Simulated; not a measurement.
For chalcopyrite AgInSe2, LDA (PAW) gives:

lattice constant a: 5.983 Å
c axis length: 11.776 Å
bulk modulus B0: 60.9 GPa
cohesive energy: 3.79 eV/atom
band gap: 0.00 eV

Task: What does r²SCAN (PAW) give for the same quantities?

Result: 
- lattice constant a: 6.153 Å (goes up by 2.8 %)
- lattice parameter c: 11.866 Å (increases by 0.8 %)
- bulk modulus: 51.1 GPa (shrinks by 16 %)
- cohesive energy: 3.12 eV/atom (decreases by 0.67 eV/atom)
- band gap: 0.39 eV (rises by 0.39 eV)

For comparison: band gap 1.24 eV (measured, temperature not stated, no zero-point or thermal correction, direct or pseudo-direct at Γ; as tabulated in Ghosh et al. (2024), arXiv:2401.16805).

Changes are worked out from the printed values.

Unless a cell is named, each level is at its own relaxed cell (LDA 26.34, r²SCAN 28.08 Å³/atom).

Levels without +SOC leave out spin–orbit coupling, which shifts energies and cells of such heavy elements.

Spin–orbit coupling is included only where a level's name says +SOC; with heavier elements it mostly lowers gaps and can invert bands. A gap of zero means that the bands touch or overlap. Density-functional gaps are differences of (generalised) Kohn–Sham levels.

Caveats: the bulk modulus is −V dP/dV from two relaxed cells at ±2 % in volume (LDA, r²SCAN); the relaxation could not lower the start's symmetry, so the cell can be a saddle point above a distorted one (LDA, r²SCAN). The program's density-functional and Hartree–Fock values are scalar-relativistic unless marked +SOC, with PAW data made under PBE.
